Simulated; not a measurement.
# SiPO (doublet): correlated methods under varied settings

What do other methods and options give for SiPO (doublet) at this geometry, and how long do they take?

Program: an electronic-structure code, Gaussian basis. Level of theory: the settings change from run to run. These are calculated values, not measurements.

25 further runs of the same task are left out: 5 for a known fault of the program, 8 that didn't finish, 12 set aside as unsound or not needed.

### 1 The system

The geometry is a PBE0/def2-TZVP stationary point (not a proven minimum).

3 atoms, charge 0, spin multiplicity 2.

Atoms are counted from 1 here; the program's logs count them from 0.

Bond lengths: O1–Si2 1.512 Å, Si2–P3 2.058 Å. Angles: O1–Si2–P3 180.0°.

### 2 CCSD(T)/def2-SVP

in.yaml reads:

```yaml
crystal:
  periodic: [false, false, false]
  atoms:
    - {symbol: O, position_ang: [0.000000, 0.000000, 1.693600]}
    - {symbol: Si, position_ang: [0.000000, 0.000000, 0.182000]}
    - {symbol: P, position_ang: [0.000000, 0.000000, -1.875600]}
basis:
  gaussian: {orbitals: def2-SVP}
magnetization: {spin_polarized: false, initial_magnetization: 1}
hamiltonian: {xc: {name: r2SCAN}}
correlation: {method: ccsd_t, electrons: valence}
```

Started as:

```bash
dft run in.yaml --threads 1 --pin off --events-out ev --progress --plain --max-ram 2393MiB
```

What it wrote, cut to the lines that bear on the results:

```text
Functional definition: r2SCAN
  name "r2SCAN"
  cite "Furness, Kaplan, Ning, Perdew & Sun, J. Phys. Chem. Lett. 11, 8208 (2020) doi:10.1021/acs.jpclett.0c02405"
  cite "Furness, Kaplan, Ning, Perdew & Sun, J. Phys. Chem. Lett. 11, 9248 (2020) doi:10.1021/acs.jpclett.0c03077"
  parent r2scan
[...]
452 factors; integrals over basis functions are off by at most 8.7e-4 eV
[...]
mean field -19202.09038511 eV, -705.6638060086 hartree, gradient 3.4e-6 eV, S^2 0.750000; 2 other end points of the search recorded, 0 dependent functions left out
[...]
11 core orbitals not correlated: weight in the atoms' cores, before any rotation towards them, 1.000 or more for the frozen orbitals, at most 0.000 for the correlated occupied ones
reference -19161.70642183 eV, -704.1797227311 hartree; 8, 7 occupied and 31, 32 virtual orbitals, 452 factors
second order -10.98794698 eV of doubles, -0.55904835 eV of singles
cycle   1  -10.10252964 eV  change     1.4e0 eV  update   2.1e-1
[...]
cycle  13  -10.98734374 eV  change    3.7e-6 eV  update   5.1e-6
perturbative correction -0.59515623 eV, -0.0218715882 hartree
Total energy: -19173.28892180 eV, -704.6053717542 hartree
```

It took 9.5 s on 1 thread of Arm Neoverse V1, shared host.

From the report: correlation -11.5825 eV; T1 0.018; largest double amplitude 0.08. The orbitals are Kohn-Sham ones, so correlation energy and T1 don't compare with those on Hartree-Fock orbitals.

### 3 MP2 on UHF/cc-pVDZ

in.yaml reads:

```yaml
crystal:
  periodic: [false, false, false]
  atoms:
    - {symbol: O, position_ang: [0.000000, 0.000000, 1.693600]}
    - {symbol: Si, position_ang: [0.000000, 0.000000, 0.182000]}
    - {symbol: P, position_ang: [0.000000, 0.000000, -1.875600]}
basis:
  gaussian: {orbitals: cc-pVDZ, fitting: {mean_field: def2-universal-jkfit}}
magnetization: {spin_polarized: true, initial_magnetization: 1}
correlation: {method: mp2, electrons: outside_noble_gas}
scf: {lower_state_search: full}
output: {forces: true}
```

Same command.

What it wrote, cut to the lines that bear on the results:

```text
Functional definition: HF
  name "HF"
  cite "Fock, Z. Phys. 61, 126 (1930) doi:10.1007/BF01340294"
  parent pbe
[...]
333 factors; integrals over basis functions are off by at most 9.0e-2 eV
[...]
mean field -19169.80997804 eV, -704.4775229290 hartree, gradient 2.6e-6 eV, S^2 0.764839; 8 other end points of the search recorded, 0 dependent functions left out
11 core orbitals not correlated: weight in the atoms' cores, before any rotation towards them, 1.000 or more for the frozen orbitals, at most 0.000 for the correlated occupied ones
reference -19169.80997804 eV, -704.4775229290 hartree; 8, 7 occupied and 31, 32 virtual orbitals, 333 factors
second order -9.99455775 eV of doubles, -0.00000000 eV of singles
[...]
Total energy: -19179.80453579 eV, -704.8448161519 hartree
Atom 0 at     0.000000     0.000000     1.693600 Å, force    -0.000000    -0.000000     2.627941 eV/Å
Atom 1 at     0.000000     0.000000     0.182000 Å, force     0.000000     0.000000    -1.841654 eV/Å
Atom 2 at     0.000000     0.000000    -1.875600 Å, force    -0.000000    -0.000000    -0.786286 eV/Å
Dipole moment:    -0.000000    -0.000000    -0.278747 e Å
```

Run time: 2.6 s. Hardware: 1 thread of Arm Neoverse V1, shared host.

From the report: ⟨S²⟩ of the determinant 0.765 (pure doublet: 0.75).

### 4 HF/def2-SVP

in.yaml reads:

```yaml
crystal:
  periodic: [false, false, false]
  atoms:
    - {symbol: O, position_ang: [0.000000, 0.000000, 1.693600]}
    - {symbol: Si, position_ang: [0.000000, 0.000000, 0.182000]}
    - {symbol: P, position_ang: [0.000000, 0.000000, -1.875600]}
basis:
  gaussian: {orbitals: def2-SVP, point_charges: [{charge: 0.50, position_ang: [4.704, -0.650, 0.227]}]}
magnetization: {spin_polarized: false, initial_magnetization: 1}
hamiltonian: {xc: hf}
output: {orbitals: {seedname: orbitals}}
```

Launched as before.

What it wrote:

```text
Functional definition: HF
  name "HF"
  cite "Fock, Z. Phys. 61, 126 (1930) doi:10.1007/BF01340294"
  parent pbe
  exchange = exact_x
  correlation = 0
452 factors; integrals over basis functions are off by at most 8.7e-4 eV
mean field evaluation 1: about -19158.1744 eV, gradient 4.3e1 eV
mean field evaluation 2: about -19158.1760 eV, gradient 4.3e1 eV
mean field evaluation 4: about -19162.2395 eV, gradient 5.7e0 eV
mean field evaluation 8: about -19162.3945 eV, gradient 3.8e-1 eV
mean field evaluation 16: about -19162.3963 eV, gradient 1.1e-5 eV
mean field evaluation 32: about -19162.3752 eV, gradient 6.0e-2 eV
mean field evaluation 64: about -19162.3412 eV, gradient 3.9e-2 eV
mean field evaluation 96: about -19158.6092 eV, gradient 1.6e1 eV
mean field evaluation 128: about -19162.3963 eV, gradient 1.8e-5 eV
mean field -19162.39628485 eV, -704.2050747295 hartree, gradient 6.4e-6 eV, S^2 0.750000; 4 other end points of the search recorded, 0 dependent functions left out
reference -19162.39628485 eV, -704.2050747295 hartree; 19, 18 occupied and 31, 32 virtual orbitals, 452 factors
Total energy: -19162.39628485 eV, -704.2050747295 hartree
```

It took 1.2 s on 1 thread of Arm Neoverse V1, shared host.

### 5 CCSD on UHF/cc-pVDZ

in.yaml reads:

```yaml
crystal:
  periodic: [false, false, false]
  atoms:
    - {symbol: O, position_ang: [0.000000, 0.000000, 1.693600]}
    - {symbol: Si, position_ang: [0.000000, 0.000000, 0.182000]}
    - {symbol: P, position_ang: [0.000000, 0.000000, -1.875600]}
basis:
  gaussian: {orbitals: cc-pVDZ}
magnetization: {spin_polarized: true, initial_magnetization: 1}
correlation: {method: ccsd, electrons: all}
```

Same command.

What it wrote, cut to the lines that bear on the results:

```text
Functional definition: HF
  name "HF"
  cite "Fock, Z. Phys. 61, 126 (1930) doi:10.1007/BF01340294"
  parent pbe
[...]
506 factors; integrals over basis functions are off by at most 7.3e-4 eV
[...]
mean field -19169.81196515 eV, -704.4775959539 hartree, gradient 3.6e-6 eV, S^2 0.764813; 8 other end points of the search recorded, 0 dependent functions left out
determinant -19169.81196515 eV, -704.4775959539 hartree, with singles and doubles -19180.62465370 eV, -704.8749549290 hartree
determinant -19167.12127293 eV, -704.3787148388 hartree, with singles and doubles -19177.52021159 eV, -704.7608687858 hartree
determinant -19166.91184264 eV, -704.3710184176 hartree, with singles and doubles -19177.26325057 eV, -704.7514256424 hartree
determinant -19166.74276545 eV, -704.3648049453 hartree, with singles and doubles -19177.80704938 eV, -704.7714098802 hartree
reference -19169.81196515 eV, -704.4775959539 hartree; 19, 18 occupied and 31, 32 virtual orbitals, 506 factors
second order -10.42038882 eV of doubles, -0.00000000 eV of singles
cycle   1  -10.81318823 eV  change   -5.0e-4 eV  update   2.6e-3
[...]
cycle   7  -10.81420007 eV  change    2.5e-5 eV  update   3.1e-5
Total energy: -19180.62616522 eV, -704.8750104765 hartree
```

Wall time 16 s (1 thread of Arm Neoverse V1, shared host).

From the report: ⟨S²⟩ of the determinant 0.765 (pure doublet: 0.75); correlation -10.8142 eV; T1 0.018; largest double amplitude 0.08.

### 6 CCSDT(Q) on UHF/6-31G

in.yaml, as its differences from that of step 5:

```diff
@@ -7,4 +7,4 @@
 basis:
-  gaussian: {orbitals: cc-pVDZ}
+  gaussian: {orbitals: 6-31G}
 magnetization: {spin_polarized: true, initial_magnetization: 1}
-correlation: {method: ccsd, electrons: all}
+correlation: {method: ccsdt_q, electrons: valence}
```

Same command.

What it wrote, cut to the lines that bear on the results:

```text
Functional definition: HF
  name "HF"
  cite "Fock, Z. Phys. 61, 126 (1930) doi:10.1007/BF01340294"
  parent pbe
[...]
648 factors; integrals over basis functions are off by at most 4.4e-8 eV
[...]
mean field -19165.53961772 eV, -704.3205900820 hartree, gradient 2.7e-6 eV, S^2 0.825894; 10 other end points of the search recorded, 0 dependent functions left out
determinant -19165.53961772 eV, -704.3205900820 hartree, with singles and doubles -19172.09633708 eV, -704.5615450742 hartree
determinant -19163.25208115 eV, -704.2365246635 hartree, with singles and doubles -19169.31368103 eV, -704.4592843505 hartree
determinant -19162.44663909 eV, -704.2069252139 hartree, with singles and doubles -19168.07764655 eV, -704.4138609211 hartree
11 core orbitals not correlated: weight in the atoms' cores, before any rotation towards them, 1.000 or more for the frozen orbitals, at most 0.000 for the correlated occupied ones
reference -19165.53961772 eV, -704.3205900820 hartree; 8, 7 occupied and 16, 17 virtual orbitals, 648 factors
second order -6.49292576 eV of doubles, -0.00000000 eV of singles
cycle   1  -5.95342351 eV  change    5.4e-1 eV  update   1.8e-1
[...]
cycle  21  -6.92875412 eV  change   -4.6e-7 eV  update   1.1e-6
perturbative correction -0.05985725 eV, -0.0021997132 hartree
Total energy: -19172.52822909 eV, -704.5774168127 hartree
```

Wall time 15 s (1 thread of Arm Neoverse V1, shared host).

From the report: ⟨S²⟩ of the determinant 0.826 (pure doublet: 0.75); correlation -6.9886 eV; T1 0.035; largest double amplitude 0.10.

### 7 CISD/aug-cc-pVDZ

in.yaml reads:

```yaml
crystal:
  periodic: [false, false, false]
  atoms:
    - {symbol: O, position_ang: [0.000000, 0.000000, 1.693600]}
    - {symbol: Si, position_ang: [0.000000, 0.000000, 0.182000]}
    - {symbol: P, position_ang: [0.000000, 0.000000, -1.875600]}
basis:
  gaussian: {orbitals: aug-cc-pVDZ}
magnetization: {spin_polarized: false, initial_magnetization: 1}
hamiltonian: {pseudopotentials: {relativity: none}}
correlation: {active_space: {ras: {orbitals: [7, 1, 58], electrons: 15, max_holes: 2, max_particles: 2}, fixed_orbitals: true}}
```

The command is unchanged.

What it wrote:

```text
Functional definition: HF
  name "HF"
  cite "Fock, Z. Phys. 61, 126 (1930) doi:10.1007/BF01340294"
  parent pbe
  exchange = exact_x
  correlation = 0
779 factors; integrals over basis functions are off by at most 9.8e-4 eV
mean field evaluation 1: about -19165.5026 eV, gradient 4.5e1 eV
mean field evaluation 2: about -19165.5038 eV, gradient 4.5e1 eV
mean field evaluation 4: about -19169.8719 eV, gradient 7.2e0 eV
mean field evaluation 8: about -19170.1062 eV, gradient 4.4e-1 eV
mean field evaluation 16: about -19170.1079 eV, gradient 3.0e-1 eV
mean field evaluation 32: about -19167.6204 eV, gradient 2.0e1 eV
mean field -19170.10867689 eV, -704.4884999092 hartree, gradient 1.5e-6 eV, S^2 0.750000; 3 other end points of the search recorded, 0 dependent functions left out
reference -19170.10867689 eV, -704.4884999092 hartree; 19, 18 occupied and 58, 59 virtual orbitals, 779 factors
state -19179.82426733 eV, -704.8455412726 hartree
Total energy: -19179.82426733 eV, -704.8455412726 hartree
```

Run time: 31 s. Hardware: 1 thread of Arm Neoverse V1, shared host.

From the report: 113,010 determinants.

### 8 The runs in one table

Where basis and cores are those of an earlier RCCSDT(Q)/cc-pVDZ run (-19180.8073 eV), and the state is the same kind, the miss against it is given.

```
                                level         correlated  functions  energy (eV)  from RCCSDT(Q) (meV)   time
CCSD(T)/def2-SVP (on r2SCAN orbitals)            valence         50  -19173.2889                        9.5 s
                   MP2 on UHF/cc-pVDZ  outside noble gas         50  -19179.8045                1002.8  2.6 s
  HF/def2-SVP (beside a point charge)                            50  -19162.3963                        1.2 s
                  CCSD on UHF/cc-pVDZ                all         50  -19180.6262                         16 s
                CCSDT(Q) on UHF/6-31G            valence         35  -19172.5282                         15 s
                     CISD/aug-cc-pVDZ  outside noble gas         77  -19179.8243                         31 s
```

### 9 Outcome

```
quantity                                       value
    runs                                           6
quickest  HF/def2-SVP (beside a point charge), 1.2 s
 slowest                      CISD/aug-cc-pVDZ, 31 s
```

Total energies in different bases, with other cores or another treatment of relativity can't be set against each other. CISD/aug-cc-pVDZ took 25 times as long as HF/def2-SVP (beside a point charge); the jobs differ in more than the method.
